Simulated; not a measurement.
For rock-salt LiI, r²SCAN+SOC (plane waves, PAW) gives:

- lattice parameter a = 6.021 Å
- bulk modulus B0 = 20.7 GPa

Task: What does Hartree–Fock (PAW) give for the same quantities?

Result: 
- lattice constant a: 6.279 Å (goes up by 4.3 %)
- bulk modulus: 16.0 GPa (drops by 23 %)

For comparison: bulk modulus 24 GPa (measured, 0 K, extrapolated to 0 K; as tabulated in Doll and Stoll (1998), arXiv:cond-mat/9801031).

Changes are worked out from the printed values.

Unless a cell is named, each level is at its own relaxed cell (r²SCAN+SOC 27.29, Hartree–Fock 30.94 Å³/atom).

Caveats: Hartree–Fock's cell is over a tenth larger than the published one, in the same rock-salt phase: it leaves out electron correlation, and with it the dispersion attraction between the ions. The program's density-functional and Hartree–Fock values are scalar-relativistic unless marked +SOC, with PAW data made under PBE.
